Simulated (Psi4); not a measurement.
**SiH2Cl2 (dichlorosilane (DCS)) at wB97X/6-311+G(d,p)**

Wanted: energy and gradient of SiH2Cl2 (dichlorosilane (DCS)). 

The calculation is run with Psi4 1.11.

5 further runs of the same task are left out: 4 that didn't finish, 1 set aside as unsound or not needed.

## (1) The molecule

SiH2Cl2: 5 atoms, total charge 0, spin state singlet. As SMILES, `Cl[SiH2]Cl`. Geometry: relaxed at PBE0-D4/def2-TZVP.

Bond lengths: Cl1–Si2 2.040 Å, Si2–Cl3 2.040 Å, Si2–H4 1.476 Å, Si2–H5 1.476 Å. Angles: Cl1–Si2–Cl3 110.1°, Cl1–Si2–H4 108.5°, Cl1–Si2–H5 108.5°, Cl3–Si2–H4 108.5°, Cl3–Si2–H5 108.5°, H4–Si2–H5 112.7°.

## (2) Energy and gradient at wB97X/6-311+G(d,p)

Input file input.dat:

```
memory 1600 MB

molecule molecule1 {
  0 1
  Cl
  Si 1 2.040315
  Cl 2 2.040214 1 110.1195
  H 2 1.475546 3 108.49111 1 118.60252
  H 2 1.475545 4 112.73729 3 -120.18519
  symmetry c1
}

set basis 6-311+G**
set puream true
set e_convergence 1e-09
set d_convergence 1e-08
set scf_type pk
set dft_radial_points 99
set dft_spherical_points 590

e, wfn = gradient('wb97x', return_wfn=True)
oeprop(wfn, 'LOWDIN_CHARGES', 'WIBERG_LOWDIN_INDICES', 'DIPOLE', title='WB97X')
```

Run with:

```console
$ psi4 -n 1 input.dat output.dat
```

**Question.** What will come out? Wanted: total energy; dipole moment; HOMO energy; LUMO energy; HOMO–LUMO gap; largest force on an atom.

**Answer.** As computed:

At wB97X/6-311+G**:

```
                quantity           value
            total energy  -1211.20316 Eh
           dipole moment          1.69 D
             HOMO energy       -11.64 eV
             LUMO energy         1.49 eV
           HOMO–LUMO gap        13.12 eV
largest force on an atom      0.289 eV/Å
```

**Reading.** The largest force is 0.29 eV/Å: the shape isn't a stationary point for this species at this level. The measured dipole moment is 1.13 D (NIST CCCBDB); the computed value is 0.56 D (49 %) too high.

**Sources of the measured values.**

NIST CCCBDB quotes, for the gas: dipole moment 1.13 D.

The Psi4 run behind this (5 atoms in its input) took 46 s of wall time on one thread of Intel Xeon Platinum 8259CL (Skylake/Cascade Lake). The host was shared with other jobs, which can slow a run.
